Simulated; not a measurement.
MoSe2, first-principles data

MoSe2:
```yaml
crystal:
  lattice:
    - [3.31985, 0.00000, 0.00000]
    - [-1.65992, 2.87507, 0.00000]
    - [0.00000, 0.00000, 13.63876]
  atoms:
    - { symbol: Mo, position: [0.66667, 0.33333, 0.75000] }
    - { symbol: Mo, position: [0.33333, 0.66667, 0.25000] }
    - { symbol: Se, position: [0.33333, 0.66667, 0.87123] }
    - { symbol: Se, position: [0.66667, 0.33333, 0.12877] }
    - { symbol: Se, position: [0.66667, 0.33333, 0.37123] }
    - { symbol: Se, position: [0.33333, 0.66667, 0.62877] }
```

Space group P6_3/mmc (No. 194); conventional cell a = b = 3.3198 Å, c = 13.6388 Å, α = β = 90.00°, γ = 120.00°.

Method: plane-wave PAW r²SCAN. Geometry: relaxed at this level of theory. Other levels are named where they apply.

**Cell and energy**

```
Item                                                           Value
-----------------------------------------------------  -------------
Volume per atom                                             21.70 Å³
Density                                                   6.48 g/cm³
Formation energy from the elements (no fitted shifts)  -0.75 eV/atom
```

**Electronic structure**

```
Item                                                                                              Result
----------------------------------------  --------------------------------------------------------------
Band gap                                                                              1.19 eV (indirect)
Valence-band maximum                                                                                at Γ
Conduction-band minimum                   on the K–Γ line, 45 % of the way from K (6 equivalent valleys)
Smallest direct gap on the standard path                                                         1.47 eV
```

Measured values beside these (the calculation is for a static lattice, so differences also hold thermal and zero-point effects unless the basis says static lattice):

| quantity | measured | r²SCAN | basis and source |
|---|---|---|---|
| gap (eV) | 1.09 | 1.19 (no spin–orbit coupling) | bulk 2H; room temperature; as given in Carlos M. O. Bastos, Rafael Besse, Juarez L. F. Da Silva et al., Physical Review Materials (2019), arXiv:1903.08112 |
| a (Å) | 3.289 | 3.320 | room temperature; 300 K; as given in arXiv:1605.07067 |
| c (Å) | 12.927 | 13.639 | room temperature; 300 K; as given in arXiv:1605.07067 |

Symmetry was held in the r²SCAN relaxation. No spin polarisation was allowed. A crystal of weakly bound layers computed without a dispersion correction: the cell and the soft elastic constants depend strongly on that. The references are the lowest solids computed at this level, not always the standard phases. Spin–orbit coupling is left out wherever it is not named.

Potentials: the earlier of the program's two PAW sets. The files were generated under PBE; for other functionals the program regenerates the frozen cores, and for LDA and PBEsol the local potential too.
